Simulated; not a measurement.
A comparison from first-principles data. At an interface, nitrogen moves towards the element that binds it most strongly. Formation energy per nitrogen atom ranks the binary nitrides, and the reference for it cancels in every difference.

The reference row is AlN. Reaction per N atom: the row's nitride plus the reference's other element gives the reference nitride plus the row's element.

Computed with a plane-wave PAW program, with an older set of its potentials. ΔH_f: PBE, 0 K, against the elements in the same set-up, no fitted corrections; the partner's electronegativity: pymatgen's element table.

Spin–orbit coupling is left out unless named. ΔH_f counts from the lowest computed solid of each element, oxygen or nitrogen as a molecular crystal: Al (Fm-3m), Ga (Cmce), Hf (P6_3/mmc), N (Pa-3), Si (Fd-3m), Zr (P6_3/mmc).

Model: energy per N = ΔH_f × atoms per N; reaction energy = reference − row (positive: the row is not reduced).

```
crystal                    ΔH_f (eV/atom)  atoms per N  electronegativity of the partner (Pauling)  measured ΔH_f (eV/atom)
-------------------------  --------------  -----------  ------------------------------------------  -----------------------
HfN (rock salt)                    −1.646        2.000                                        1.30                    −1.94
ZrN (rock salt)                    −1.721        2.000                                        1.33                    −1.89
GaN (wurtzite)                     −0.434        2.000                                        1.81                        –
AlN (wurtzite), reference          −1.361        2.000                                        1.61                        –
β-Si3N4                            −1.051        1.750                                        1.90                        –
```

Task: Which rows meet all of these limits: the partner's electronegativity below 1.7, reaction energy above 0.28 eV? Of those, which is best by reaction energy?

Result: The worked columns:

```csv
crystal,energy per N (eV),reaction energy (eV)
HfN (rock salt),−3.292,0.57
ZrN (rock salt),−3.442,0.72
GaN (wurtzite),−0.868,−1.85
"AlN (wurtzite), reference",−2.722,0.00
β-Si3N4,−1.839,−0.88
```

GaN fails on the partner's electronegativity (1.81) and reaction energy (−1.85); AlN fails on reaction energy (0.00); β-Si3N4 fails on the partner's electronegativity (1.90) and reaction energy (−0.88). Left: ZrN (0.72 ± 0.084), HfN (0.57 ± 0.084). ZrN leads by these PBE values; the reference has 0.00. The measured ΔH_f reverse the order of the two: HfN (−1.94 eV/atom) binds nitrogen slightly more strongly than ZrN (−1.89), so PBE's lead for ZrN is not to be trusted. The ± follows from allowances picked for this note (ΔH_f 0.04 eV/atom, 0.025 eV on the figure itself), carried to first order and added in quadrature, each row's own inputs moving alone; rows tie if closer than their two ± added in quadrature.

Worked for ZrN:

1. energy per N: −1.721 × 2.000 = −3.442 eV
2. reaction energy: (−2.722) − (−3.442) = 0.72 eV

ΔH_f, computed minus measured: HfN +0.29 eV/atom, ZrN +0.17 eV/atom. The miss passes 2.5 times the allowance (10 % at least for gaps, and where none is set) for HfN, ZrN; the cause may lie in the method, in the phase or state computed, or in the measured entry.

Lower nitrides of the row's element, ternary and intermetallic products and entropy are ignored and can undo a positive result. Uncorrected formation energies carry the functional's error for the molecule, which cancels in the reaction energy. Phases over 50 meV/atom above the lowest one at hand were not drawn (by r²SCAN where it compared them, else by the largest value; a layered or molecular lowest phase counts only with a dispersion term); other phases could lie lower still. Each row is the phase named, which need not be the stable one under ambient conditions. The rows are a sample and no shortlist: familiar crystals first, some related and some not, whatever their agreement with measurement; tables with many equal figures were not kept. Limits of the draw: ΔH_f under −0.1 eV/atom; for ΔH_f, runs without a dispersion term, no Mn, and elements whose lowest cell is their usual one. As a rule kept out of such tables: 4f compounds, open-shell compounds run without a Hubbard term, cells found unstable in the tests at hand, cells close to a higher symmetry, and runs set to a pressure or over 12 % in volume from the crystal's fullest run. A dash marks a value that is not given here.

A measured value of the kinds listed is shown where the reference table holds a checked lead value of that kind for the structure, not marked there as doubtful, approximate or recalled, whatever its agreement with ours; values from the Materials Project, the COD, web pages and sources after 2024 are not used, and direct gaps only where our runs find the gap direct. Sources of the measured entries: HfN ΔH_f (room temperature; 298 K), ZrN ΔH_f (room temperature; 298 K), as given in Friedrich et al. 2024, arXiv:2310.18187. Differences from them hold thermal and zero-point effects unless the basis says static lattice.
